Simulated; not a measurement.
According to plane-wave PAW HSE06, SnSe in the orthorhombic phase (Pnma; Sn on 4c, Se on 4c) relaxes to a = 8.619 Å, b = 4.117 Å, c = 6.170 Å.

It is gapped at this level: 0.45 eV (indirect). Gap from HSE06 with spin–orbit coupling: 0.44 eV (at the special points and the edges found without it).

The bulk modulus is 23.7 GPa. Bader charges are Sn +0.91, Se -0.91 e.

Measured, for comparison: gap (eV) 0.91 [compiled measured gap; temperature not stated; as given in Manish Kothakonda, Aaron D. Kaplan, Eric B. Isaacs et al., ACS Materials Au (2022), arXiv:2208.02841] against 0.45 (0.44 with spin–orbit coupling). The calculation is for a static lattice.

Symmetry was held in the HSE06 relaxation. The volume moved by 40 % from the start of the relaxation. The hybrid was solved on a coarse mesh, the path and, where they were found, the r²SCAN edge points; its band edges are the extreme levels among these. Spin–orbit coupling is left out wherever it is not named.

Potentials: the later of the program's two PAW sets.
